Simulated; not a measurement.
# P₂H₂+ (quartet): correlated methods under varied settings, part 2 of 2

Gaussian basis; the settings change from run to run. Earlier steps stand in the parts before.

## 7. CCSDT on UHF/STO-3G

The input, in.yaml:

```yaml
crystal:
  periodic: [false, false, false]
  atoms:
    - {symbol: P, position_ang: [-0.031349, -0.073548, 1.077042]}
    - {symbol: P, position_ang: [-0.031350, 0.073548, -1.077042]}
    - {symbol: H, position_ang: [0.963360, 0.931093, 1.276164]}
    - {symbol: H, position_ang: [0.963376, -0.931077, -1.276164]}
basis:
  gaussian: {orbitals: STO-3G}
total_charge: 1
magnetization: {spin_polarized: true, initial_magnetization: 3}
correlation: {method: ccsdt, electrons: outside_noble_gas, diis_vectors: 12}
```

The run is started by

```sh
> dft run in.yaml --threads 1 --pin off --events-out ev --progress --plain --max-ram 2393MiB
```

Output:

```text
Functional definition: HF
  name "HF"
  cite "Fock, Z. Phys. 61, 126 (1930) doi:10.1007/BF01340294"
  parent pbe
  exchange = exact_x
  correlation = 0
330 factors; integrals over basis functions are off by at most 2.7e-8 eV
mean field evaluation 1: about -18359.8592 eV, gradient 4.4e0 eV
mean field evaluation 2: about -18359.8794 eV, gradient 4.4e0 eV
mean field evaluation 4: about -18360.2961 eV, gradient 6.5e-1 eV
mean field evaluation 8: about -18360.3077 eV, gradient 1.6e-6 eV
mean field evaluation 16: about -18360.2883 eV, gradient 6.9e-1 eV
mean field evaluation 32: about -18357.4552 eV, gradient 1.2e-4 eV
mean field -18360.30774405 eV, -674.7288645301 hartree, gradient 8.2e-6 eV, S^2 3.786752; 3 other end points of the search recorded, 0 dependent functions left out
determinant -18360.30774405 eV, -674.7288645301 hartree, with singles and doubles -18362.24105253 eV, -674.7999123064 hartree
determinant -18357.45519087 eV, -674.6240351343 hartree, with singles and doubles -18360.02712804 eV, -674.7185520822 hartree
10 core orbitals not correlated: weight in the atoms' cores, before any rotation towards them, 1.000 or more for the frozen orbitals, at most 0.000 for the correlated occupied ones
reference -18360.30774405 eV, -674.7288645301 hartree; 7, 4 occupied and 3, 6 virtual orbitals, 330 factors
second order -1.22444291 eV of doubles, -0.00000000 eV of singles
cycle   1  -1.62388267 eV  change   -4.0e-1 eV  update   6.6e-2
cycle   2  -1.92882984 eV  change   -3.0e-1 eV  update   3.4e-2
cycle   3  -1.95331647 eV  change   -2.4e-2 eV  update   1.1e-2
cycle   4  -1.95998170 eV  change   -6.7e-3 eV  update   4.4e-3
cycle   5  -1.96177145 eV  change   -1.8e-3 eV  update   2.0e-3
cycle   6  -1.96099135 eV  change    7.8e-4 eV  update   7.5e-4
cycle   7  -1.96143979 eV  change   -4.5e-4 eV  update   2.8e-4
cycle   8  -1.96154949 eV  change   -1.1e-4 eV  update   1.2e-4
cycle   9  -1.96141923 eV  change    1.3e-4 eV  update   4.6e-5
cycle  10  -1.96143671 eV  change   -1.7e-5 eV  update   1.7e-5
cycle  11  -1.96143795 eV  change   -1.2e-6 eV  update   6.7e-6
cycle  12  -1.96143137 eV  change    6.6e-6 eV  update   2.3e-6
cycle  13  -1.96143283 eV  change   -1.5e-6 eV  update   9.2e-7
cycle  14  -1.96143286 eV  change   -2.8e-8 eV  update   3.6e-7
Total energy: -18362.26917690 eV, -674.8009458581 hartree
```

Run time: 0.87 s. Hardware: 1 thread of Arm Neoverse V1, shared host.

From the report: ⟨S²⟩ of the determinant 3.787 (pure quartet: 3.75); correlation -1.9614 eV; T1 0.018; largest double amplitude 0.11.

## 8. CASSCF(3,4)/cc-pVDZ

in.yaml, as its differences from that of step 7:

```diff
@@ -8,5 +8,6 @@
 basis:
-  gaussian: {orbitals: STO-3G}
+  gaussian: {orbitals: cc-pVDZ}
 total_charge: 1
-magnetization: {spin_polarized: true, initial_magnetization: 3}
-correlation: {method: ccsdt, electrons: outside_noble_gas, diis_vectors: 12}
+magnetization: {spin_polarized: false, initial_magnetization: 3}
+hamiltonian: {pseudopotentials: {relativity: scalar}}
+correlation: {active_space: {window: {electrons: 3, orbitals: 4}}}
```

Launched as before.

Output:

```text
Functional definition: HF
  name "HF"
  cite "Fock, Z. Phys. 61, 126 (1930) doi:10.1007/BF01340294"
  parent pbe
  exchange = exact_x
  correlation = 0
476 factors; integrals over basis functions are off by at most 1.2e-3 eV
mean field evaluation 1: about -18604.2174 eV, gradient 8.6e0 eV
mean field evaluation 2: about -18604.2538 eV, gradient 8.6e0 eV
mean field evaluation 4: about -18604.9881 eV, gradient 7.7e-1 eV
mean field evaluation 8: about -18604.9946 eV, gradient 4.7e-2 eV
mean field evaluation 16: about -18604.9806 eV, gradient 7.3e-1 eV
mean field evaluation 32: about -18604.9947 eV, gradient 7.2e-3 eV
mean field -18604.99737411 eV, -683.7210425783 hartree, gradient 1.9e-6 eV, S^2 3.750000; 4 other end points of the search recorded, 0 dependent functions left out
reference -18604.99737411 eV, -683.7210425783 hartree; 17, 14 occupied and 29, 32 virtual orbitals, 476 factors
state -18604.99737411 eV, -683.7210425783 hartree
Total energy: -18604.99737411 eV, -683.7210425783 hartree
Relativity: scalar
```

It took 1.8 s on 1 thread of Arm Neoverse V1, shared host.

From the report: 4 determinants; active occupations 1.00, 1.00, 1.00, 0.00. With so small a space the active step adds no correlation: the energy is the mean field's.

## 9. CCSD(T)/cc-pVDZ

in.yaml, as its differences from that of step 8:

```diff
@@ -11,3 +11,4 @@
 magnetization: {spin_polarized: false, initial_magnetization: 3}
-hamiltonian: {pseudopotentials: {relativity: scalar}}
-correlation: {active_space: {window: {electrons: 3, orbitals: 4}}}
+hamiltonian: {xc: {name: B3LYP}}
+correlation: {method: ccsd_t, electrons: valence}
+scf: {lower_state_search: full}
```

Launched as before.

Output:

```text
Functional definition: B3LYP
  name "B3LYP"
  cite "Stephens, Devlin, Chabalowski & Frisch, J. Phys. Chem. 98, 11623 (1994) doi:10.1021/j100096a001"
  cite "Becke, Phys. Rev. A 38, 3098 (1988) doi:10.1103/PhysRevA.38.3098"
  cite "Lee, Yang & Parr, Phys. Rev. B 37, 785 (1988) doi:10.1103/PhysRevB.37.785"
  cite "Vosko, Wilk & Nusair, Can. J. Phys. 58, 1200 (1980) doi:10.1139/p80-159"
  parameter a0 = 0.2
  parameter ax = 0.72
  parameter ac = 0.81
  exchange = (1 - a0 - ax)*slater_x + ax*b88_x + a0*exact_x
  correlation = (1 - ac)*vwn_rpa_c + ac*lyp_c
476 factors; integrals over basis functions are off by at most 1.2e-3 eV
mean field evaluation 1: about -18598.2745 eV, gradient 1.3e1 eV
mean field evaluation 2: about -18598.3815 eV, gradient 1.3e1 eV
mean field evaluation 4: about -18599.1778 eV, gradient 9.8e-1 eV
mean field evaluation 8: about -18599.1841 eV, gradient 1.7e-2 eV
mean field evaluation 16: about -18599.1841 eV, gradient 2.3e-5 eV
mean field evaluation 32: about -18569.1228 eV, gradient 4.1e1 eV
mean field evaluation 64: about -18599.1841 eV, gradient 2.2e-5 eV
mean field evaluation 96: about -18599.1840 eV, gradient 1.6e-1 eV
mean field evaluation 128: about -18599.1841 eV, gradient 2.4e-6 eV
mean field evaluation 160: about -18599.1840 eV, gradient 1.6e-1 eV
mean field -18599.18412487 eV, -683.5074096093 hartree, gradient 1.1e-6 eV, S^2 3.750000; 6 other end points of the search recorded, 0 dependent functions left out
mean field evaluation 192: about -18565.3620 eV, gradient 1.5e0 eV
10 core orbitals not correlated: weight in the atoms' cores, before any rotation towards them, 1.000 or more for the frozen orbitals, at most 0.000 for the correlated occupied ones
reference -18564.98306670 eV, -682.2505439037 hartree; 7, 4 occupied and 29, 32 virtual orbitals, 476 factors
second order -5.24571339 eV of doubles, -0.33046041 eV of singles
cycle   1  -6.14414935 eV  change   -5.7e-1 eV  update   6.5e-2
cycle   2  -6.35694912 eV  change   -2.1e-1 eV  update   2.3e-2
cycle   3  -6.39849001 eV  change   -4.2e-2 eV  update   8.3e-3
cycle   4  -6.40150081 eV  change   -3.0e-3 eV  update   3.5e-3
cycle   5  -6.40195341 eV  change   -4.5e-4 eV  update   1.6e-3
cycle   6  -6.40210532 eV  change   -1.5e-4 eV  update   7.8e-4
cycle   7  -6.40243552 eV  change   -3.3e-4 eV  update   3.9e-4
cycle   8  -6.40245624 eV  change   -2.1e-5 eV  update   1.6e-4
cycle   9  -6.40243397 eV  change    2.2e-5 eV  update   6.3e-5
cycle  10  -6.40243925 eV  change   -5.3e-6 eV  update   2.3e-5
cycle  11  -6.40243602 eV  change    3.2e-6 eV  update   8.9e-6
perturbative correction -0.21901561 eV, -0.0080486752 hartree
Total energy: -18571.60451833 eV, -682.4938777631 hartree
```

Wall time 8 s (1 thread of Arm Neoverse V1, shared host).

From the report: correlation -6.6215 eV; T1 0.023; largest double amplitude 0.06. The orbitals are Kohn-Sham ones, so correlation energy and T1 don't compare with those on Hartree-Fock orbitals.

## 10. MP2 on ROHF/cc-pVDZ

in.yaml, as its differences from that of step 9:

```diff
@@ -8,7 +8,6 @@
 basis:
-  gaussian: {orbitals: cc-pVDZ}
+  gaussian: {orbitals: cc-pVDZ, point_charges: [{charge: 0.50, position_ang: [5.937, -0.368, -0.693]}]}
 total_charge: 1
 magnetization: {spin_polarized: false, initial_magnetization: 3}
-hamiltonian: {xc: {name: B3LYP}}
-correlation: {method: ccsd_t, electrons: valence}
-scf: {lower_state_search: full}
+correlation: {method: mp2, electrons: all}
+output: {forces: true}
```

The command is unchanged.

Output:

```text
Functional definition: HF
  name "HF"
  cite "Fock, Z. Phys. 61, 126 (1930) doi:10.1007/BF01340294"
  parent pbe
  exchange = exact_x
  correlation = 0
476 factors; integrals over basis functions are off by at most 1.2e-3 eV
mean field evaluation 1: about -18563.3217 eV, gradient 8.6e0 eV
mean field evaluation 2: about -18563.3591 eV, gradient 8.6e0 eV
mean field evaluation 4: about -18564.0940 eV, gradient 7.8e-1 eV
mean field evaluation 8: about -18564.1006 eV, gradient 7.4e-2 eV
mean field evaluation 16: about -18563.9228 eV, gradient 2.6e0 eV
mean field evaluation 32: about -18563.5902 eV, gradient 5.5e0 eV
mean field -18564.10668639 eV, -682.2183375215 hartree, gradient 7.7e-7 eV, S^2 3.750000; 2 other end points of the search recorded, 0 dependent functions left out
mean field evaluation 64: about -18563.3600 eV, gradient 6.1e0 eV
reference -18564.10668639 eV, -682.2183375215 hartree; 17, 14 occupied and 29, 32 virtual orbitals, 476 factors
second order -5.34055810 eV of doubles, -0.15517656 eV of singles
the calculation of the forces begins
Total energy: -18569.60242105 eV, -682.4203020451 hartree
Atom 0 at    -0.031349    -0.073548     1.077042 Å, force    -0.600465    -0.168457     1.827520 eV/Å
Atom 1 at    -0.031350     0.073548    -1.077042 Å, force     0.775016    -0.120073    -0.514396 eV/Å
Atom 2 at     0.963360     0.931093     1.276164 Å, force    -0.080900     0.317353    -0.356096 eV/Å
Atom 3 at     0.963376    -0.931077    -1.276164 Å, force    -0.289366    -0.016002    -0.948010 eV/Å
Dipole moment:     0.070745     0.123179    -0.385763 e Å
```

It took 1.7 s on 1 thread of Arm Neoverse V1, shared host.

## 11. The runs in one table

Where basis and cores are those of an earlier UCCSDT(Q)/cc-pVDZ run (-18571.7477 eV), and the state is the same kind, the miss against it is given.

| level | correlated | functions | energy (eV) | from UCCSDT(Q) (meV) | time |
| --- | --- | --- | --- | --- | --- |
| CCSD(T) on UHF/6-31G | all | 30 | -18565.4637 |  | 2.9 s |
| MP2 on UHF/cc-pVDZ | outside noble gas | 46 | -18570.3844 | 1363.3 | 0.33 s |
| BCCD(T) on UHF/cc-pVDZ (relativity set) | valence | 46 | -18611.3903 |  | 3.5 s |
| HF/cc-pVDZ (beside a point charge) |  | 46 | -18563.7401 |  | 0.93 s |
| BCCD on UHF/def2-mTZVP | valence | 50 | -18570.8300 |  | 1.8 s |
| CCSDT on UHF/STO-3G | outside noble gas | 20 | -18362.2692 |  | 0.87 s |
| CASSCF(3,4)/cc-pVDZ (relativity set) |  | 46 | -18604.9974 |  | 1.8 s |
| CCSD(T)/cc-pVDZ (on B3LYP orbitals) | valence | 46 | -18571.6045 | 143.2 | 8 s |
| MP2 on ROHF/cc-pVDZ (beside a point charge) | all | 46 | -18569.6024 |  | 1.7 s |

## 12. Results

What follows sums up all 2 parts.

| quantity | value |
| --- | --- |
| runs | 9 |
| quickest | MP2 on UHF/cc-pVDZ, 0.33 s |
| slowest | CCSD(T)/cc-pVDZ (on B3LYP orbitals), 8 s |

What this shows: Total energies in different bases, with other cores or another treatment of relativity can't be set against each other. CCSD(T)/cc-pVDZ (on B3LYP orbitals) took 24 times as long as MP2 on UHF/cc-pVDZ; the jobs differ in more than the method. Among the correlated runs with a miss given, it spans +143 to +1363 meV. Cores frozen from Kohn-Sham orbitals shift the total energy.
